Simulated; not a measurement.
For rock-salt MgSe, r²SCAN-D4 (plane waves, PAW) gives:

| Property | Result |
|---|---|
| lattice constant a | 5.451 Å |
| enthalpy of formation | -1.493 eV/atom |

The r²SCAN-D4 formation enthalpy is a static-lattice value against hcp Mg and trigonal Se. In at least one of the relaxed cells behind it, an interatomic distance lies near a switch of the dispersion term, which can move that cell.

Problem. What does PBE0 (plane waves, PAW) give for the same quantities?

Solution. 
- lattice constant a: 5.466 Å (goes up by 0.3 %)
- formation enthalpy: -1.415 eV/atom (moves by +0.078 eV/atom)

For comparison: lattice constant a 5.46 Å (measured, room temperature, no zero-point or thermal correction; as tabulated in Lucero et al. (2012), arXiv:1111.4515); formation enthalpy -1.52 eV/atom (measured, 298 K, not corrected to a static lattice; as tabulated in Zhang et al. (2018), doi:10.1038/s41524-018-0065-z).

Changes are worked out from the printed values.

Unless a cell is named, each level is at its own relaxed cell (r²SCAN-D4 20.24, PBE0 20.42 Å³/atom).

The program's density-functional and Hartree–Fock values are scalar-relativistic unless marked +SOC, with PAW data made under PBE.
